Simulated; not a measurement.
For zinc-blende CdS (metastable phase), rVV10 (plane waves, PAW) gives:

- equilibrium lattice constant a = 5.934 Å
- bulk modulus B0 = 55.3 GPa
- band gap = 0.79 eV
- enthalpy of formation = -0.661 eV/atom

**Question.** What does r²SCAN+rVV10 (plane waves, PAW) give for the same quantities?

**Answer.** 
- lattice constant a: 5.850 Å (decreases by 1.4 %)
- bulk modulus: 63.1 GPa (increases by 14 %)
- band gap: 1.52 eV (increases by 0.73 eV)
- formation enthalpy: -0.783 eV/atom (moves by -0.122 eV/atom)

For comparison: lattice constant a 5.832 Å (measured, room temperature, not corrected to a static lattice, sources range from 5.818 to 5.832; as tabulated in arXiv:1206.3780); band gap 2.48 eV (measured, 4 K, not corrected to a static lattice, sources range from 2.48 to 2.55; as tabulated in arXiv:1206.3780).

Changes are worked out from the printed values.

Unless a cell is named, each level is at its own relaxed cell (rVV10 26.12, r²SCAN+rVV10 25.03 Å³/atom).

Spin–orbit coupling is included only where a level's name says +SOC; with heavier elements it mostly lowers gaps and can invert bands. Density-functional gaps are differences of (generalised) Kohn–Sham levels.

The program's density-functional and Hartree–Fock values are scalar-relativistic unless marked +SOC, with PAW data made under PBE.
